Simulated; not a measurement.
**H2Cl (doublet): correlated methods under varied settings at distance H1–H2 along a hydrogen transfer = 1.328 Å**

Aim: run H2Cl (doublet) at one geometry under a spread of methods and options, and see what each costs and gives.

Program: an electronic-structure code, Gaussian basis. Level of theory: the settings change from run to run. These are calculated values, not measurements.

6 further runs of the same task are left out: 1 for a mislabelled method, 3 that didn't finish, 2 set aside as unsound or not needed.

## Step 1: The geometry

The geometry derives from fragments relaxed apart (PBE0/def2-TZVP) and kept rigid, so it is no stationary point. A hydrogen atom is moved between rigid fragments.

3 atoms, charge 0, spin multiplicity 2.

Atoms are counted from 1 here; the program's logs count them from 0.

Bond lengths: H2–Cl3 1.350 Å.

Geometry (Å):

```xyz
3
charge 0, multiplicity 2
H     0.0000    0.0000   -1.3353
H     0.0000    0.0000   -0.0073
Cl    0.0000    0.0000    1.3427
```

## Step 2: CCSD on ROHF/def2-mTZVP

in.yaml

```yaml
crystal:
  periodic: [false, false, false]
  atoms:
    - {symbol: H, position_ang: [0.000000, 0.000000, -1.335333]}
    - {symbol: H, position_ang: [0.000000, 0.000000, -0.007333]}
    - {symbol: Cl, position_ang: [0.000000, 0.000000, 1.342667]}
basis:
  gaussian: {orbitals: def2-mTZVP}
magnetization: {spin_polarized: false, initial_magnetization: 1}
correlation: {method: ccsd, electrons: all}
accuracy: high
```

Run with:

```console
dft run in.yaml --threads 1 --pin off --events-out ev --progress --plain --max-ram 2393MiB
```

The program printed (excerpt; [...] marks lines left out):

```text
Functional definition: HF
  name "HF"
  cite "Fock, Z. Phys. 61, 126 (1930) doi:10.1007/BF01340294"
  parent pbe
[...]
428 factors; integrals over basis functions are off by at most 3.6e-9 eV
[...]
mean field -12532.80391527 eV, -460.5720488464 hartree, gradient 8.2e-8 eV, S^2 0.750000; 0 other end points of the search recorded, 0 dependent functions left out
reference -12532.80391527 eV, -460.5720488464 hartree; 10, 9 occupied and 18, 19 virtual orbitals, 428 factors
second order -4.74561528 eV of doubles, -0.01956478 eV of singles
cycle   1  -5.07543973 eV  change   -3.1e-1 eV  update   3.7e-2
[...]
cycle  19  -5.19678494 eV  change  -5.6e-10 eV  update   1.3e-9
Total energy: -12538.00070020 eV, -460.7630271703 hartree
```

Wall time 0.78 s (1 thread of Intel Xeon 6975P-C, shared host).

From the report: correlation -5.1968 eV; T1 0.010; largest double amplitude 0.04.

## Step 3: BCCD(T) on ROHF/6-31++G**

Changes to in.yaml since step 2:

```diff
@@ -7,5 +7,4 @@
 basis:
-  gaussian: {orbitals: def2-mTZVP}
+  gaussian: {orbitals: "6-31++G**"}
 magnetization: {spin_polarized: false, initial_magnetization: 1}
-correlation: {method: ccsd, electrons: all}
-accuracy: high
+correlation: {method: bccd_t, electrons: valence, diis_vectors: 2}
```

Same command.

The program printed (excerpt; [...] marks lines left out):

```text
Functional definition: HF
  name "HF"
  cite "Fock, Z. Phys. 61, 126 (1930) doi:10.1007/BF01340294"
  parent pbe
[...]
310 factors; integrals over basis functions are off by at most 7.3e-4 eV
[...]
mean field -12532.22662614 eV, -460.5508338622 hartree, gradient 1.4e-6 eV, S^2 0.750000; 0 other end points of the search recorded, 0 dependent functions left out
5 core orbitals not correlated: weight in the atoms' cores, before any rotation towards them, 1.000 or more for the frozen orbitals, at most 0.000 for the correlated occupied ones
reference -12532.22662614 eV, -460.5508338622 hartree; 5, 4 occupied and 25, 26 virtual orbitals, 310 factors
second order -3.92797972 eV of doubles, -0.01954791 eV of singles
cycle   1  -4.31380671 eV  change   -3.7e-1 eV  update   3.9e-2
[...]
cycle  12  -4.43030337 eV  change   -5.8e-8 eV  update   7.6e-6
perturbative correction -0.08566500 eV, -0.0031481306 hartree
Total energy: -12536.74259450 eV, -460.7167926385 hartree
```

It took 0.48 s on 1 thread of Intel Xeon 6975P-C, shared host.

From the report: correlation -4.5160 eV; largest double amplitude 0.04.

## Step 4: CCSDT(Q) on UHF/def2-mTZVP

in.yaml

```yaml
crystal:
  periodic: [false, false, false]
  atoms:
    - {symbol: H, position_ang: [0.000000, 0.000000, -1.335333]}
    - {symbol: H, position_ang: [0.000000, 0.000000, -0.007333]}
    - {symbol: Cl, position_ang: [0.000000, 0.000000, 1.342667]}
basis:
  gaussian: {orbitals: def2-mTZVP}
magnetization: {spin_polarized: true, initial_magnetization: 1}
correlation: {method: ccsdt_q, electrons: outside_noble_gas, diis_vectors: 12}
output: {forces: true}
```

The command is unchanged.

The program printed (excerpt; [...] marks lines left out):

```text
Functional definition: HF
  name "HF"
  cite "Fock, Z. Phys. 61, 126 (1930) doi:10.1007/BF01340294"
  parent pbe
[...]
400 factors; integrals over basis functions are off by at most 1.2e-7 eV
[...]
mean field -12532.85151005 eV, -460.5737979224 hartree, gradient 2.6e-6 eV, S^2 0.759880; 0 other end points of the search recorded, 0 dependent functions left out
5 core orbitals not correlated: weight in the atoms' cores, before any rotation towards them, 1.000 or more for the frozen orbitals, at most 0.000 for the correlated occupied ones
reference -12532.85151005 eV, -460.5737979224 hartree; 5, 4 occupied and 18, 19 virtual orbitals, 400 factors
second order -4.01266474 eV of doubles, -0.00000000 eV of singles
cycle   1  -4.35295781 eV  change   -3.4e-1 eV  update   4.2e-2
[...]
cycle  13  -4.54565930 eV  change    6.7e-7 eV  update   3.8e-7
perturbative correction -0.00765832 eV, -0.0002814380 hartree
[...]
Total energy: -12537.40482767 eV, -460.7411292586 hartree
Atom 0 at     0.000000     0.000000    -1.335333 Å, force     0.000000     0.000000    -0.461169 eV/Å
Atom 1 at     0.000000     0.000000    -0.007333 Å, force     0.000000    -0.000000     0.779323 eV/Å
Atom 2 at     0.000000     0.000000     1.342667 Å, force    -0.000000    -0.000000    -0.318154 eV/Å
Dipole moment:    -0.000000    -0.000000    -0.356170 e Å
```

It took 12 s on 1 thread of Intel Xeon 6975P-C, shared host; peak memory 0.29 GiB.

From the report: ⟨S²⟩ of the determinant 0.760 (pure doublet: 0.75); correlation -4.5533 eV; T1 0.008; largest double amplitude 0.05.

## Step 5: CCSDT on ROHF/6-31++G**

in.yaml

```yaml
crystal:
  periodic: [false, false, false]
  atoms:
    - {symbol: H, position_ang: [0.000000, 0.000000, -1.335333]}
    - {symbol: H, position_ang: [0.000000, 0.000000, -0.007333]}
    - {symbol: Cl, position_ang: [0.000000, 0.000000, 1.342667]}
basis:
  gaussian: {orbitals: "6-31++G**"}
magnetization: {spin_polarized: false, initial_magnetization: 1}
correlation: {method: ccsdt, electrons: outside_noble_gas}
output: {forces: true}
```

Launched as before.

The program printed (excerpt; [...] marks lines left out):

```text
Functional definition: HF
  name "HF"
  cite "Fock, Z. Phys. 61, 126 (1930) doi:10.1007/BF01340294"
  parent pbe
[...]
526 factors; integrals over basis functions are off by at most 1.4e-7 eV
[...]
mean field -12532.22663874 eV, -460.5508343253 hartree, gradient 1.4e-6 eV, S^2 0.750000; 0 other end points of the search recorded, 0 dependent functions left out
5 core orbitals not correlated: weight in the atoms' cores, before any rotation towards them, 1.000 or more for the frozen orbitals, at most 0.000 for the correlated occupied ones
reference -12532.22663874 eV, -460.5508343253 hartree; 5, 4 occupied and 25, 26 virtual orbitals, 526 factors
second order -3.92801964 eV of doubles, -0.01954796 eV of singles
cycle   1  -4.30362899 eV  change   -3.6e-1 eV  update   4.5e-2
[...]
cycle  14  -4.52520877 eV  change   -5.1e-7 eV  update   4.7e-7
[...]
Total energy: -12536.75184751 eV, -460.7171326802 hartree
Atom 0 at     0.000000     0.000000    -1.335333 Å, force     0.000000    -0.000000    -0.310040 eV/Å
Atom 1 at     0.000000     0.000000    -0.007333 Å, force    -0.000000     0.000000     1.330394 eV/Å
Atom 2 at     0.000000     0.000000     1.342667 Å, force     0.000000     0.000000    -1.020354 eV/Å
Dipole moment:    -0.000000     0.000000    -0.342574 e Å
```

Wall time 13 s (1 thread of Intel Xeon 6975P-C, shared host); peak memory 0.41 GiB.

From the report: correlation -4.5252 eV; T1 0.017; largest double amplitude 0.05.

## Step 6: CCSD on UHF/cc-pVTZ

in.yaml

```yaml
crystal:
  periodic: [false, false, false]
  atoms:
    - {symbol: H, position_ang: [0.000000, 0.000000, -1.335333]}
    - {symbol: H, position_ang: [0.000000, 0.000000, -0.007333]}
    - {symbol: Cl, position_ang: [0.000000, 0.000000, 1.342667]}
basis:
  gaussian: {orbitals: cc-pVTZ, fitting: {mean_field: def2-universal-jkfit}}
magnetization: {spin_polarized: true, initial_magnetization: 1}
correlation: {method: ccsd, electrons: outside_noble_gas}
```

Same command.

The program printed (excerpt; [...] marks lines left out):

```text
Functional definition: HF
  name "HF"
  cite "Fock, Z. Phys. 61, 126 (1930) doi:10.1007/BF01340294"
  parent pbe
[...]
164 factors; integrals over basis functions are off by at most 1.3e0 eV
[...]
mean field -12533.38663228 eV, -460.5934633016 hartree, gradient 1.5e-6 eV, S^2 0.759380; 0 other end points of the search recorded, 0 dependent functions left out
5 core orbitals not correlated: weight in the atoms' cores, before any rotation towards them, 1.000 or more for the frozen orbitals, at most 0.000 for the correlated occupied ones
reference -12533.38663228 eV, -460.5934633016 hartree; 5, 4 occupied and 52, 53 virtual orbitals, 164 factors
second order -5.65420355 eV of doubles, -0.00000000 eV of singles
cycle   1  -6.08715102 eV  change   -4.3e-1 eV  update   4.3e-2
[...]
cycle  10  -6.25150941 eV  change   -1.7e-6 eV  update   4.7e-6
Total energy: -12539.63814168 eV, -460.8232020349 hartree
```

Wall time 0.57 s (1 thread of Intel Xeon 6975P-C, shared host).

From the report: ⟨S²⟩ of the determinant 0.759 (pure doublet: 0.75); correlation -6.2515 eV; T1 0.010; largest double amplitude 0.04.

## Step 7: BCCD(T)/def2-SVP

in.yaml

```yaml
crystal:
  periodic: [false, false, false]
  atoms:
    - {symbol: H, position_ang: [0.000000, 0.000000, -1.335333]}
    - {symbol: H, position_ang: [0.000000, 0.000000, -0.007333]}
    - {symbol: Cl, position_ang: [0.000000, 0.000000, 1.342667]}
basis:
  gaussian: {orbitals: def2-SVP}
magnetization: {spin_polarized: true, initial_magnetization: 1}
hamiltonian: {xc: {name: B3LYP}, pseudopotentials: {relativity: none}}
correlation: {method: bccd_t, electrons: valence}
scf: {lower_state_search: full}
```

Same command.

The program printed (excerpt; [...] marks lines left out):

```text
Functional definition: B3LYP
  name "B3LYP"
  cite "Stephens, Devlin, Chabalowski & Frisch, J. Phys. Chem. 98, 11623 (1994) doi:10.1021/j100096a001"
  cite "Becke, Phys. Rev. A 38, 3098 (1988) doi:10.1103/PhysRevA.38.3098"
  cite "Lee, Yang & Parr, Phys. Rev. B 37, 785 (1988) doi:10.1103/PhysRevB.37.785"
  cite "Vosko, Wilk & Nusair, Can. J. Phys. 58, 1200 (1980) doi:10.1139/p80-159"
[...]
266 factors; integrals over basis functions are off by at most 1.8e-3 eV
[...]
mean field -12549.09745423 eV, -461.1708253593 hartree, gradient 8.6e-6 eV, S^2 0.753439; 2 other end points of the search recorded, 0 dependent functions left out
5 core orbitals not correlated: weight in the atoms' cores, before any rotation towards them, 1.000 or more for the frozen orbitals, at most 0.000 for the correlated occupied ones
reference -12528.55985950 eV, -460.4160826736 hartree; 5, 4 occupied and 18, 19 virtual orbitals, 266 factors
second order -4.16045791 eV of doubles, -0.11106598 eV of singles
cycle   1  -4.58581857 eV  change   -3.2e-1 eV  update   3.6e-2
[...]
cycle   9  -4.68778074 eV  change   -4.0e-6 eV  update   6.7e-6
perturbative correction -0.07120533 eV, -0.0026167477 hartree
Total energy: -12533.31884556 eV, -460.5909721859 hartree
```

It took 0.78 s on 1 thread of Intel Xeon 6975P-C, shared host.

From the report: ⟨S²⟩ of the determinant 0.753 (pure doublet: 0.75); correlation -4.7590 eV; largest double amplitude 0.05.

## Step 8: CCSD(T) on UHF/def2-SVP

Changes to in.yaml since step 7:

```diff
@@ -9,4 +9,2 @@
 magnetization: {spin_polarized: true, initial_magnetization: 1}
-hamiltonian: {xc: {name: B3LYP}, pseudopotentials: {relativity: none}}
-correlation: {method: bccd_t, electrons: valence}
-scf: {lower_state_search: full}
+correlation: {method: ccsd_t, electrons: all}
```

Same command.

The program printed (excerpt; [...] marks lines left out):

```text
Functional definition: HF
  name "HF"
  cite "Fock, Z. Phys. 61, 126 (1930) doi:10.1007/BF01340294"
  parent pbe
[...]
266 factors; integrals over basis functions are off by at most 1.8e-3 eV
[...]
mean field -12528.77426471 eV, -460.4239619198 hartree, gradient 4.5e-6 eV, S^2 0.759084; 0 other end points of the search recorded, 0 dependent functions left out
reference -12528.77426471 eV, -460.4239619198 hartree; 10, 9 occupied and 18, 19 virtual orbitals, 266 factors
second order -4.28550921 eV of doubles, -0.00000000 eV of singles
cycle   1  -4.62382157 eV  change   -3.4e-1 eV  update   3.6e-2
[...]
cycle   9  -4.74446337 eV  change    3.7e-6 eV  update   1.1e-5
perturbative correction -0.07545291 eV, -0.0027728435 hartree
Total energy: -12533.59418099 eV, -460.6010905763 hartree
```

Run time: 0.42 s. Hardware: 1 thread of Intel Xeon 6975P-C, shared host.

From the report: ⟨S²⟩ of the determinant 0.759 (pure doublet: 0.75); correlation -4.8199 eV; T1 0.006; largest double amplitude 0.05.

## Step 9: CCSD on ROHF/aug-cc-pVDZ

in.yaml

```yaml
crystal:
  periodic: [false, false, false]
  atoms:
    - {symbol: H, position_ang: [0.000000, 0.000000, -1.335333]}
    - {symbol: H, position_ang: [0.000000, 0.000000, -0.007333]}
    - {symbol: Cl, position_ang: [0.000000, 0.000000, 1.342667]}
basis:
  gaussian: {orbitals: aug-cc-pVDZ}
magnetization: {spin_polarized: false, initial_magnetization: 1}
correlation: {method: ccsd, electrons: all}
accuracy: high
output: {forces: true}
```

The command is unchanged.

The program printed (excerpt; [...] marks lines left out):

```text
Functional definition: HF
  name "HF"
  cite "Fock, Z. Phys. 61, 126 (1930) doi:10.1007/BF01340294"
  parent pbe
[...]
769 factors; integrals over basis functions are off by at most 3.8e-9 eV
[...]
mean field -12532.96946827 eV, -460.5781328069 hartree, gradient 2.7e-8 eV, S^2 0.750000; 0 other end points of the search recorded, 0 dependent functions left out
reference -12532.96946827 eV, -460.5781328069 hartree; 10, 9 occupied and 35, 36 virtual orbitals, 769 factors
second order -4.70337118 eV of doubles, -0.01919595 eV of singles
cycle   1  -5.04853877 eV  change   -3.3e-1 eV  update   4.3e-2
[...]
cycle  21  -5.18157174 eV  change    1.5e-9 eV  update  9.9e-10
[...]
Total energy: -12538.15104001 eV, -460.7685520562 hartree
Atom 0 at     0.000000     0.000000    -1.335333 Å, force     0.000000    -0.000000    -0.272404 eV/Å
Atom 1 at     0.000000     0.000000    -0.007333 Å, force    -0.000000    -0.000000     0.969335 eV/Å
Atom 2 at     0.000000     0.000000     1.342667 Å, force     0.000000     0.000000    -0.696931 eV/Å
Dipole moment:    -0.000000     0.000000    -0.314451 e Å
```

Run time: 7 s. Hardware: 1 thread of Intel Xeon 6975P-C, shared host; peak memory 0.26 GiB.

From the report: correlation -5.1816 eV; T1 0.012; largest double amplitude 0.04.

## Step 10: The runs in one table

Where basis and cores are those of an earlier UCCSDT(Q)/cc-pVTZ run (-12539.8749 eV), and the state is the same kind, the miss against it is given.

```
                               level         correlated  functions  energy (eV)  from UCCSDT(Q) (meV)    time
             CCSD on ROHF/def2-mTZVP                all         28  -12538.0007                        0.78 s
           BCCD(T) on ROHF/6-31++G**            valence         35  -12536.7426                        0.48 s
          CCSDT(Q) on UHF/def2-mTZVP  outside noble gas         28  -12537.4048                          12 s
             CCSDT on ROHF/6-31++G**  outside noble gas         35  -12536.7518                          13 s
                 CCSD on UHF/cc-pVTZ  outside noble gas         62  -12539.6381                 236.8  0.57 s
BCCD(T)/def2-SVP (on B3LYP orbitals)            valence         28  -12533.3188                        0.78 s
             CCSD(T) on UHF/def2-SVP                all         28  -12533.5942                        0.42 s
            CCSD on ROHF/aug-cc-pVDZ                all         45  -12538.1510                           7 s
```

## Step 11: What came out

| quantity | value |
| --- | --- |
| runs | 8 |
| quickest | CCSD(T) on UHF/def2-SVP, 0.42 s |
| slowest | CCSDT on ROHF/6-31++G**, 13 s |

**Reading.** Total energies in different bases, with other cores or another treatment of relativity can't be set against each other. CCSDT on ROHF/6-31++G** took 31 times as long as CCSD(T) on UHF/def2-SVP; the jobs differ in more than the method.
